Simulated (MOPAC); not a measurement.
Job for MOPAC: AM1 on C3H8 (SMILES CCC).

```
AM1 1SCF PRECISE CHARGE=0 THREADS=1
C3H8

C      0.41822768 1    -1.29513750 1     3.82847301 1
C      0.48756521 1     0.22384982 1     3.96027217 1
C     -0.89035242 1     0.88010576 1     3.94891877 1
H      1.41302508 1    -1.74486521 1     3.83521600 1
H     -0.15180665 1    -1.73423993 1     4.65110200 1
H     -0.07255010 1    -1.58470716 1     2.89640805 1
H      1.09145750 1     0.63233485 1     3.14516759 1
H      1.00843263 1     0.48589028 1     4.88606634 1
H     -0.81918763 1     1.96558257 1     4.04165850 1
H     -1.42113932 1     0.65870204 1     3.02011425 1
H     -1.50538299 1     0.51446837 1     4.77506803 1
```

The log:

```
*******************************************************************************
 **                                                                           **
 **                              MOPAC v23.2.5                                **
 **                                                                           **
 *******************************************************************************
 ** MOPAC's Digital Object Identifier: https://doi.org/10.5281/zenodo.6511958 **
 **                                                                           **
 ** Please cite the open-source release paper for use of this MOPAC version:  **
 ** J. E. Moussa and J. J. P. Stewart (2026)                                  **
 ** MOPAC: An open-source semiempirical molecular orbital program             **
 ** J. Open Source Softw., 11(119), 8025, https://doi.org/10.21105/joss.08025 **
 *******************************************************************************

                              AM1 CALCULATION RESULTS

 *******************************************************************************
 *  AM1        - The AM1 Hamiltonian to be used
 *
 *
 *
 *                 CHARGE ON SYSTEM = 0
 *
 *
 *
 *  PRECISE    - TIGHTER CRITERIA TO BE USED
 *  1SCF       - DO 1 SCF AND THEN STOP
 *  THREADS=1  - MULTI-THREADING NOT USED
 *  T=         - A TIME OF 172800.0 SECONDS REQUESTED
 *  DUMP=N     - RESTART FILE WRITTEN EVERY 7200.0 SECONDS REQUESTED
 *******************************************************************************
AM1 1SCF PRECISE CHARGE=0 THREADS=1
 C3H8

   ATOM   CHEMICAL          X               Y               Z
  NUMBER   SYMBOL      (ANGSTROMS)     (ANGSTROMS)     (ANGSTROMS)

     1       C          0.41822768  *  -1.29513750  *   3.82847301  *
     2       C          0.48756521  *   0.22384982  *   3.96027217  *
     3       C         -0.89035242  *   0.88010576  *   3.94891877  *
     4       H          1.41302508  *  -1.74486521  *   3.83521600  *
     5       H         -0.15180665  *  -1.73423993  *   4.65110200  *
     6       H         -0.07255010  *  -1.58470716  *   2.89640805  *
     7       H          1.09145750  *   0.63233485  *   3.14516759  *
     8       H          1.00843263  *   0.48589028  *   4.88606634  *
     9       H         -0.81918763  *   1.96558257  *   4.04165850  *
    10       H         -1.42113932  *   0.65870204  *   3.02011425  *
    11       H         -1.50538299  *   0.51446837  *   4.77506803  *



          CARTESIAN COORDINATES

    NO.       ATOM           X           Y           Z

     1         C          0.4182     -1.2951      3.8285
     2         C          0.4876      0.2238      3.9603
     3         C         -0.8904      0.8801      3.9489
     4         H          1.4130     -1.7449      3.8352
     5         H         -0.1518     -1.7342      4.6511
     6         H         -0.0726     -1.5847      2.8964
     7         H          1.0915      0.6323      3.1452
     8         H          1.0084      0.4859      4.8861
     9         H         -0.8192      1.9656      4.0417
    10         H         -1.4211      0.6587      3.0201
    11         H         -1.5054      0.5145      4.7751

  H: (AM1): M.J.S. DEWAR ET AL, J. AM. CHEM. SOC. 107 3902-3909 (1985)
  C: (AM1): M.J.S. DEWAR ET AL, J. AM. CHEM. SOC. 107 3902-3909 (1985)

           Empirical Formula: C3 H8  =    11 atoms



      MOLECULAR POINT GROUP   :   C2v


      RHF CALCULATION, NO. OF DOUBLY OCCUPIED LEVELS = 10


 -------------------------------------------------------------------------------
 AM1 1SCF PRECISE CHARGE=0 THREADS=1
 C3H8



     1SCF WAS SPECIFIED, SO BFGS WAS NOT USED
     SCF FIELD WAS ACHIEVED


                              AM1 CALCULATION
                                                       MOPAC v23.2.5 Linux




          FINAL HEAT OF FORMATION =        -21.61173 KCAL/MOL =     -90.42347 KJ/MOL


          COSMO AREA              =         96.11 SQUARE ANGSTROMS
          COSMO VOLUME            =         79.12 CUBIC ANGSTROMS

          IONIZATION POTENTIAL    =         11.458196 EV
          HOMO LUMO ENERGIES (EV) =        -11.458  4.061
          NO. OF FILLED LEVELS    =         10
          MOLECULAR WEIGHT        =         44.0962         POINT GROUP:  C2v

          MOLECULAR DIMENSIONS (Angstroms)

            Atom       Atom       Distance
            H     9    H     4     4.33507
            H     8    H    10     2.77455
            H     5    H     7     2.71795


          SCF CALCULATIONS        =          1





   ATOM   CHEMICAL          X               Y               Z
  NUMBER   SYMBOL      (ANGSTROMS)     (ANGSTROMS)     (ANGSTROMS)

     1       C          0.41822768  *  -1.29513750  *   3.82847301  *
     2       C          0.48756521  *   0.22384982  *   3.96027217  *
     3       C         -0.89035242  *   0.88010576  *   3.94891877  *
     4       H          1.41302508  *  -1.74486521  *   3.83521600  *
     5       H         -0.15180665  *  -1.73423993  *   4.65110200  *
     6       H         -0.07255010  *  -1.58470716  *   2.89640805  *
     7       H          1.09145750  *   0.63233485  *   3.14516759  *
     8       H          1.00843263  *   0.48589028  *   4.88606634  *
     9       H         -0.81918763  *   1.96558257  *   4.04165850  *
    10       H         -1.42113932  *   0.65870204  *   3.02011425  *
    11       H         -1.50538299  *   0.51446837  *   4.77506803  *

                             CARTESIAN COORDINATES

   1    C        0.418227680    -1.295137500     3.828473010
   2    C        0.487565210     0.223849820     3.960272170
   3    C       -0.890352420     0.880105760     3.948918770
   4    H        1.413025080    -1.744865210     3.835216000
   5    H       -0.151806650    -1.734239930     4.651102000
   6    H       -0.072550100    -1.584707160     2.896408050
   7    H        1.091457500     0.632334850     3.145167590
   8    H        1.008432630     0.485890280     4.886066340
   9    H       -0.819187630     1.965582570     4.041658500
  10    H       -1.421139320     0.658702040     3.020114250
  11    H       -1.505382990     0.514468370     4.775068030


           Empirical Formula: C3 H8  =    11 atoms



      MOLECULAR POINT GROUP   :   C2v


                  EIGENVALUES
 -35.22288 -28.06259 -22.32446 -15.70216 -15.05948 -13.86362 -13.03490 -12.13442
 -11.95592 -11.45820   4.06098   4.07369   4.34712   4.68563   4.90296   4.97629
   5.04749   5.25635   5.33489   5.46718


              NET ATOMIC CHARGES AND DIPOLE CONTRIBUTIONS

  ATOM NO.   TYPE          CHARGE      No. of ELECS.   s-Pop       p-Pop
    1          C          -0.207408        4.2074     1.21624     2.99117
    2          C          -0.155193        4.1552     1.21076     2.94444
    3          C          -0.207408        4.2074     1.21623     2.99117
    4          H           0.070742        0.9293     0.92926
    5          H           0.069709        0.9303     0.93029
    6          H           0.069701        0.9303     0.93030
    7          H           0.074808        0.9252     0.92519
    8          H           0.074894        0.9251     0.92511
    9          H           0.070738        0.9293     0.92926
   10          H           0.069700        0.9303     0.93030
   11          H           0.069717        0.9303     0.93028
 DIPOLE           X         Y         Z       TOTAL
 POINT-CHG.     0.009     0.005     0.001     0.010
 HYBRID        -0.017    -0.010    -0.002     0.020
 SUM           -0.008    -0.005    -0.001     0.010


          ATOMIC ORBITAL ELECTRON POPULATIONS

     Atom    s        px        py        pz
    1  C   1.21624   1.01772   0.95389   1.01956
    2  C   1.21076   0.97045   0.95219   1.02180
    3  C   1.21623   0.96785   1.00332   1.02001
    4  H   0.92926
    5  H   0.93029
    6  H   0.93030
    7  H   0.92519
    8  H   0.92511
    9  H   0.92926
   10  H   0.93030
   11  H   0.93028

 **********************
 *                    *
 * JOB ENDED NORMALLY *
 *                    *
 **********************




 == MOPAC DONE ==
```

The run finished.

Cost: very roughly 0.020 core-seconds.
